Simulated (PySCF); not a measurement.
**OH (SMILES [OH]) at UB3LYP/aug-cc-pVTZ**

Aim: the vertical electron affinity of OH at UB3LYP/aug-cc-pVTZ, from 2 runs. Input form: a Python script.

The results are computed with PySCF 2.14.0.

2 further runs of the same task are left out: 2 set aside as unsound or not needed. Runs told in other sessions of the task aren't counted.

## (1) The system as given

OH has 2 atoms, charge 0, and is taken as a doublet. As SMILES, `[OH]`. The coordinates come from a GFN2-xTB relaxation.

Bond lengths: O1–H2 0.963 Å.

## (2) The energy at UB3LYP/aug-cc-pVTZ

File input.py:

```python
from pyscf import gto, dft

system = gto.M(
    atom=[
    ('O', (0.411770, -0.131830, 0.212430)),
    ('H', (-0.411770, 0.131830, -0.212430)),
],
    spin=1,
    basis='aug-cc-pvtz',
    max_memory=1860,
    verbose=3,
)

mf = dft.UKS(system)
mf.xc = 'b3lyp'
mf.conv_tol = 1e-10
mf.grids.level = 5
mf.kernel()
if not mf.converged:
    mf = mf.newton().run(mf.mo_coeff, mf.mo_occ)

etot = mf.e_tot
print('E(%s) = %.9f' % ('B3LYP', etot))
```

Command:

```bash
$ OMP_NUM_THREADS=1 python input.py
```

The program printed:

```text
WARN: HOMO -0.392597105536918 >= LUMO -0.392597105536919

converged SCF energy = -75.7684726199618  <S^2> = 0.75261403  2S+1 = 2.0026123
E(B3LYP) = -75.768472620
```

Wall time 5.1 s (1 thread of Arm Neoverse V1, shared host); peak memory 0.32 GiB.

## (3) The singlet anion, same level

File input.py:

```python
from pyscf import gto, dft

molecule = gto.M(
    atom='O 0.411770 -0.131830 0.212430; H -0.411770 0.131830 -0.212430',
    verbose=4,
    basis='aug-cc-pvtz',
    charge=-1,
    max_memory=1860,
)

myscf = dft.RKS(molecule)
myscf.xc = 'b3lyp'
myscf.conv_tol = 1e-10
myscf.grids.level = 5
myscf.kernel()
if not myscf.converged:
    myscf = myscf.newton().run(myscf.mo_coeff, myscf.mo_occ)

e_final = myscf.e_tot
print('Final energy', e_final)
```

Command:

```bash
$ OMP_NUM_THREADS=1 python input.py
```

The program printed:

```text
PySCF version 2.14.0

[INPUT] num. atoms = 2
[INPUT] num. electrons = 10
[INPUT] charge = -1
[INPUT] spin (= nelec alpha-beta = 2S) = 0
[INPUT] symmetry False subgroup None
[INPUT] Mole.unit = angstrom
[INPUT] Symbol           X                Y                Z      unit          X                Y                Z       unit  Magmom
[INPUT]  1 O      0.411770000000  -0.131830000000   0.212430000000 AA    0.778132526312  -0.249122595001   0.401434520641 Bohr   0.0
[INPUT]  2 H     -0.411770000000   0.131830000000  -0.212430000000 AA   -0.778132526312   0.249122595001  -0.401434520641 Bohr   0.0

nuclear repulsion = 4.39400761915188
number of shells = 22
number of NR pGTOs = 83
number of NR cGTOs = 69
basis = aug-cc-pvtz
ecp = {}

******** <class 'pyscf.dft.rks.RKS'> ********
method = RKS
initial guess = minao
damping factor = 0
level_shift factor = 0
DIIS = <class 'pyscf.scf.diis.CDIIS'>
diis_start_cycle = 1
diis_space = 8
diis_damp = 0
SCF conv_tol = 1e-10
SCF conv_tol_grad = None
SCF max_cycles = 50
direct_scf = True
direct_scf_tol = 1e-13
XC library pyscf.dft.libxc version 7.0.0
    S. Lehtola, C. Steigemann, M. J.T. Oliveira, and M. A.L. Marques.,  SoftwareX 7, 1–5 (2018)
XC functionals = b3lyp
    P. J. Stephens, F. J. Devlin, C. F. Chabalowski, and M. J. Frisch.,  J. Phys. Chem. 98, 11623 (1994)
radial grids:
    Treutler-Ahlrichs [JCP 102, 346 (1995); DOI:10.1063/1.469408] (M4) radial grids

becke partition: Becke, JCP 88, 2547 (1988); DOI:10.1063/1.454033
pruning grids: <function nwchem_prune>
grids dens level: 5
symmetrized grids: False
atomic radii adjust function: <function treutler_atomic_radii_adjust>
small_rho_cutoff = 0
Set gradient conv threshold to 1e-05
Initial guess from minao.
tot grids = 66520
init E= -75.6534855619544
  HOMO = -0.392597105536917  LUMO = -0.0228411050949511  gap/eV = 10.06157
cycle= 1 E= -75.5863947286426  delta_E= 0.0671  |g|= 1.08  |ddm|= 0.701

WARN: HOMO 0.258496325107321 == LUMO 0.25849632521873

cycle= 2 E= -71.8688395528945  delta_E= 3.72  |g|= 3.07  |ddm|= 47.2
  HOMO = -0.0820578502344207  LUMO = 0.119356748384877  gap/eV = 5.48077
cycle= 3 E= -75.7977042066305  delta_E= -3.93  |g|= 0.361  |ddm|= 47.2
  HOMO = 0.0437389504948006  LUMO = 0.142446294596931  gap/eV = 2.68596
cycle= 4 E= -75.8356071165503  delta_E= -0.0379  |g|= 0.057  |ddm|= 0.311
  HOMO = 0.0400878512236984  LUMO = 0.14159393508497  gap/eV = 2.76212
cycle= 5 E= -75.8361955085131  delta_E= -0.000588  |g|= 0.0185  |ddm|= 0.0406
  HOMO = 0.037835332487693  LUMO = 0.141497349413928  gap/eV = 2.82079
cycle= 6 E= -75.8362591798179  delta_E= -6.37e-05  |g|= 0.00651  |ddm|= 0.00856
  HOMO = 0.0369025922182456  LUMO = 0.141289090020868  gap/eV = 2.84050
cycle= 7 E= -75.8362662630343  delta_E= -7.08e-06  |g|= 0.00265  |ddm|= 0.00194
  HOMO = 0.0364305384524664  LUMO = 0.141208209616735  gap/eV = 2.85115
cycle= 8 E= -75.8362676529174  delta_E= -1.39e-06  |g|= 6.93e-05  |ddm|= 0.00122
  HOMO = 0.0364119508418561  LUMO = 0.141204371028204  gap/eV = 2.85155
cycle= 9 E= -75.8362676537529  delta_E= -8.35e-10  |g|= 2.33e-05  |ddm|= 5.67e-05
  HOMO = 0.0364154909373648  LUMO = 0.141205092405533  gap/eV = 2.85147
cycle= 10 E= -75.8362676538652  delta_E= -1.12e-10  |g|= 2.25e-06  |ddm|= 1.24e-05
  HOMO = 0.0364157775448779  LUMO = 0.14120512315894  gap/eV = 2.85146
cycle= 11 E= -75.8362676538665  delta_E= -1.25e-12  |g|= 1.06e-07  |ddm|= 1.56e-06
  HOMO = 0.0364157237140517  LUMO = 0.141205116559286  gap/eV = 2.85146
Extra cycle  E= -75.8362676538663  delta_E= 1.71e-13  |g|= 2.59e-07  |ddm|= 1.56e-07
converged SCF energy = -75.8362676538663
Final energy -75.83626765386633
```

Wall time 3.6 s (1 thread of Arm Neoverse V1, shared host); peak memory 0.31 GiB.

## (4) Results

At UB3LYP/aug-cc-pVTZ:

| quantity | value |
| --- | --- |
| doublet OH: total energy | -75.76847 Eh |
| doublet OH: dipole moment | 1.64 D |
| doublet OH: HOMO energy (highest over α and β) | -9.02 eV |
| doublet OH: LUMO energy (lowest over α and β) | -5.05 eV |
| doublet OH: ⟨S²⟩ | 0.753 |
| singlet anion: total energy | -75.83627 Eh |
| singlet anion: HOMO energy | 0.99 eV |
| singlet anion: LUMO energy | 3.84 eV |
| singlet anion: HOMO–LUMO gap (to an unbound level, set by the basis) | 2.85 eV |
| vertical electron affinity (to the singlet anion) | 1.845 eV |

In words: At fixed nuclei the extra electron is bound by 1.84 eV (178 kJ/mol). The HOMO (singlet anion) lies at positive energy, 0.99 eV, from the functional's self-interaction, a short basis or an electron that isn't bound; only total energies against the neutral tell.
